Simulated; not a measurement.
# BSiCl (singlet): correlated methods under varied settings at a displaced geometry (v1)

Aim: run BSiCl (singlet) at one geometry under a spread of methods and options, and see what each costs and gives.

Computed with an electronic-structure code, Gaussian basis. Level: the settings change from run to run.

27 further runs of the same task are left out: 1 for a known fault of the program, 16 that didn't finish, 10 set aside as unsound or not needed.

### Step 1. The system

The geometry is a PBE0/def2-TZVP stationary point (not a proven minimum) with its atoms shifted at random (size 0.040 Å).

3 atoms, charge 0, spin multiplicity 1.

Atoms are counted from 1 here; the program's logs count them from 0.

Bond lengths: Cl1–B2 1.697 Å, B2–Si3 1.940 Å. Angles: Cl1–B2–Si3 177.3°.

Coordinates:

| atom | x (Å) | y (Å) | z (Å) |
| --- | --- | --- | --- |
| Cl1 | -0.0154 | -0.0090 | 1.7773 |
| B2 | -0.0163 | -0.0252 | 0.0808 |
| Si3 | 0.0317 | 0.0342 | -1.8580 |

### Step 2. CCSDT(Q) on RHF/6-31G

in.yaml reads:

```yaml
crystal:
  periodic: [false, false, false]
  atoms:
    - {symbol: Cl, position_ang: [-0.015433, -0.009008, 1.777269]}
    - {symbol: B, position_ang: [-0.016266, -0.025151, 0.080753]}
    - {symbol: Si, position_ang: [0.031698, 0.034159, -1.858022]}
basis:
  gaussian: {orbitals: 6-31G}
magnetization: {spin_polarized: false}
correlation: {method: ccsdt_q, electrons: outside_noble_gas}
```

Started as:

```bash
$ dft run in.yaml --threads 1 --pin off --events-out ev --progress --plain --max-ram 2393MiB
```

Standard output, cut to the lines that bear on the results:

```text
Functional definition: HF
  name "HF"
  cite "Fock, Z. Phys. 61, 126 (1930) doi:10.1007/BF01340294"
  parent pbe
[...]
692 factors; integrals over basis functions are off by at most 5.9e-8 eV
[...]
mean field -21032.41142465 eV, -772.9268635756 hartree, gradient 3.8e-6 eV, S^2 0.000000; 6 other end points of the search recorded, 0 dependent functions left out; unrestricted orbitals would lower it
[...]
determinant -21032.41142465 eV, -772.9268635756 hartree, with singles and doubles -21036.72709933 eV, -773.0854616947 hartree
determinant -21032.41133755 eV, -772.9268603744 hartree, with singles and doubles -21036.72685825 eV, -773.0854528352 hartree
determinant -21032.41142465 eV, -772.9268635756 hartree, with singles and doubles -21036.72773831 eV, -773.0854851767 hartree
determinant -21032.41133755 eV, -772.9268603744 hartree, with singles and doubles -21036.72749182 eV, -773.0854761183 hartree
11 core orbitals not correlated: weight in the atoms' cores, before any rotation towards them, 1.000 or more for the frozen orbitals, at most 0.000 for the correlated occupied ones
reference -21032.41142465 eV, -772.9268635756 hartree; 7, 7 occupied and 17, 17 virtual orbitals, 692 factors
second order -3.57446385 eV of doubles, -0.00000000 eV of singles
cycle   1  -3.97869531 eV  change   -4.0e-1 eV  update   1.1e-1
[...]
cycle  27  -4.52851563 eV  change   -8.3e-7 eV  update   3.3e-7
perturbative correction -0.03506509 eV, -0.0012886183 hartree
Total energy: -21036.97500537 eV, -773.0945720737 hartree
```

It took 14 s on 1 thread of Intel Xeon at 2.50GHz, shared host.

From the report: correlation -4.5636 eV; T1 0.018; largest double amplitude 0.44.

### Step 3. BCCD(T) on RHF/def2-SVPD

Changes to in.yaml since step 2:

```diff
@@ -7,4 +7,8 @@
 basis:
-  gaussian: {orbitals: 6-31G}
+  gaussian: {orbitals: def2-SVPD}
 magnetization: {spin_polarized: false}
-correlation: {method: ccsdt_q, electrons: outside_noble_gas}
+hamiltonian: {pseudopotentials: {relativity: scalar}}
+correlation: {method: bccd_t, electrons: outside_noble_gas}
+accuracy: high
+scf: {lower_state_search: off}
+output: {forces: true}
```

The command is unchanged.

Standard output, cut to the lines that bear on the results:

```text
Functional definition: HF
  name "HF"
  cite "Fock, Z. Phys. 61, 126 (1930) doi:10.1007/BF01340294"
  parent pbe
[...]
1190 factors; integrals over basis functions are off by at most 3.7e-9 eV
[...]
mean field -21076.92482942 eV, -774.5627010283 hartree, gradient 2.6e-11 eV, S^2 0.000000; 0 other end points of the search recorded, 0 dependent functions left out; unrestricted orbitals would lower it
11 core orbitals not correlated: weight in the atoms' cores, before any rotation towards them, 1.000 or more for the frozen orbitals, at most 0.000 for the correlated occupied ones
reference -21076.92482942 eV, -774.5627010283 hartree; 7, 7 occupied and 53, 53 virtual orbitals, 1190 factors
second order -7.95003284 eV of doubles, -0.00000000 eV of singles
cycle   1  -8.59275632 eV  change   -6.4e-1 eV  update   9.7e-2
[...]
cycle  31  -8.97397435 eV  change  -5.5e-11 eV  update  9.7e-10
perturbative correction -0.42456947 eV, -0.0156026401 hartree
[...]
Total energy: -21086.32337324 eV, -774.9080911432 hartree
Relativity: scalar
Atom 0 at    -0.015433    -0.009008     1.777269 Å, force    -0.015619    -0.020729     0.469272 eV/Å
Atom 1 at    -0.016266    -0.025151     0.080753 Å, force     0.037267     0.052394    -0.783712 eV/Å
Atom 2 at     0.031698     0.034159    -1.858022 Å, force    -0.021648    -0.031665     0.314440 eV/Å
Dipole moment:    -0.006344    -0.008608     0.169033 e Å
Checks for a lower state left out: starts, cluster_reference, orbital_swaps, neighbouring_geometries, increment
```

It took 46 s on 1 thread of Intel Xeon at 2.50GHz, shared host; peak memory 0.44 GiB.

From the report: correlation -9.3985 eV; largest double amplitude 0.13.

### Step 4. NEVPT4(SD)(2,7)/6-31G

in.yaml reads:

```yaml
crystal:
  periodic: [false, false, false]
  atoms:
    - {symbol: Cl, position_ang: [-0.015433, -0.009008, 1.777269]}
    - {symbol: B, position_ang: [-0.016266, -0.025151, 0.080753]}
    - {symbol: Si, position_ang: [0.031698, 0.034159, -1.858022]}
basis:
  gaussian: {orbitals: 6-31G}
correlation: {method: fic_nevpt4_sd, electrons: outside_noble_gas, active_space: {window: {electrons: 2, orbitals: 7}}}
accuracy: high
scf: {lower_state_search: full}
```

Same command.

Standard output, cut to the lines that bear on the results:

```text
Functional definition: HF
  name "HF"
  cite "Fock, Z. Phys. 61, 126 (1930) doi:10.1007/BF01340294"
  parent pbe
[...]
720 factors; integrals over basis functions are off by at most 3.5e-9 eV
[...]
mean field -21032.41142467 eV, -772.9268635762 hartree, gradient 4.4e-8 eV, S^2 0.000000; 6 other end points of the search recorded, 0 dependent functions left out; unrestricted orbitals would lower it
reference -21032.41142467 eV, -772.9268635762 hartree; 18, 18 occupied and 17, 17 virtual orbitals, 720 factors
state -21033.29241136 eV, -772.9592392400 hartree
state -21033.29241136 eV, -772.9592392400 hartree; corrected -21036.79826971 eV, -773.0880771578 hartree
WARN: 1 active orbitals are nearly empty or full. The corrections depend on them more than the energy does, and are more stable in an active space without them
Total energy: -21036.79826971 eV, -773.0880771578 hartree
```

Wall time 52 s (1 thread of Intel Xeon at 2.50GHz, shared host).

From the report: 25 determinants; active occupations 0.96, 0.94, 0.05, 0.05, 0.00, 0.00, 0.00. The report marks this result as in doubt.

### Step 5. BCCD(T) on RHF/aug-cc-pVDZ

in.yaml reads:

```yaml
crystal:
  periodic: [false, false, false]
  atoms:
    - {symbol: Cl, position_ang: [-0.015433, -0.009008, 1.777269]}
    - {symbol: B, position_ang: [-0.016266, -0.025151, 0.080753]}
    - {symbol: Si, position_ang: [0.031698, 0.034159, -1.858022]}
basis:
  gaussian: {orbitals: aug-cc-pVDZ}
magnetization: {spin_polarized: false}
correlation: {method: bccd_t, electrons: outside_noble_gas, diis_vectors: 4}
accuracy: high
output: {forces: true}
```

The command is unchanged.

Standard output, cut to the lines that bear on the results:

```text
Functional definition: HF
  name "HF"
  cite "Fock, Z. Phys. 61, 126 (1930) doi:10.1007/BF01340294"
  parent pbe
[...]
1377 factors; integrals over basis functions are off by at most 3.8e-9 eV
[...]
mean field -21035.11011529 eV, -773.0260386273 hartree, gradient 5.9e-8 eV, S^2 0.000000; 7 other end points of the search recorded, 0 dependent functions left out; unrestricted orbitals would lower it
determinant -21035.11011529 eV, -773.0260386273 hartree, with singles and doubles -21044.09912805 eV, -773.3563787532 hartree
determinant -21035.10981091 eV, -773.0260274415 hartree, with singles and doubles -21044.09881025 eV, -773.3563670742 hartree
determinant -21035.11011529 eV, -773.0260386273 hartree, with singles and doubles -21044.09503585 eV, -773.3562283677 hartree
determinant -21035.10981091 eV, -773.0260274415 hartree, with singles and doubles -21044.09470966 eV, -773.3562163804 hartree
[...]
11 core orbitals not correlated: weight in the atoms' cores, before any rotation towards them, 1.000 or more for the frozen orbitals, at most 0.000 for the correlated occupied ones
reference -21035.11011529 eV, -773.0260386273 hartree; 7, 7 occupied and 59, 59 virtual orbitals, 1377 factors
second order -7.94254635 eV of doubles, -0.00000000 eV of singles
cycle   1  -8.96707482 eV  change    1.8e-2 eV  update   1.2e-2
[...]
cycle  30  -8.96505807 eV  change  -3.1e-10 eV  update   1.6e-9
perturbative correction -0.42484784 eV, -0.0156128701 hartree
[...]
Total energy: -21044.50002121 eV, -773.3711113049 hartree
Atom 0 at    -0.015433    -0.009008     1.777269 Å, force    -0.013800    -0.015412     0.747015 eV/Å
Atom 1 at    -0.016266    -0.025151     0.080753 Å, force     0.026467     0.035452    -0.757902 eV/Å
Atom 2 at     0.031698     0.034159    -1.858022 Å, force    -0.012666    -0.020040     0.010886 eV/Å
Dipole moment:    -0.006491    -0.008737     0.180986 e Å
```

Run time: 91 s. Hardware: 1 thread of Intel Xeon at 2.50GHz, shared host; peak memory 0.58 GiB.

From the report: correlation -9.3899 eV; largest double amplitude 0.09.

### Step 6. All runs side by side

 † marks a result that the program doubts.

| level | correlated | functions | energy (eV) | time |
| --- | --- | --- | --- | --- |
| CCSDT(Q) on RHF/6-31G | outside noble gas | 35 | -21036.9750 | 14 s |
| BCCD(T) on RHF/def2-SVPD (relativity set) | outside noble gas | 71 | -21086.3234 | 46 s |
| NEVPT4(SD)(2,7)/6-31G † | outside noble gas | 35 | -21036.7983 | 52 s |
| BCCD(T) on RHF/aug-cc-pVDZ | outside noble gas | 77 | -21044.5000 | 91 s |

### Step 7. What came out

| quantity | value |
| --- | --- |
| runs | 4 |
| quickest | CCSDT(Q) on RHF/6-31G, 14 s |
| slowest | BCCD(T) on RHF/aug-cc-pVDZ, 91 s |

Total energies in different bases, with other cores or another treatment of relativity can't be set against each other. BCCD(T) on RHF/aug-cc-pVDZ took 7 times as long as CCSDT(Q) on RHF/6-31G; the jobs differ in more than the method.
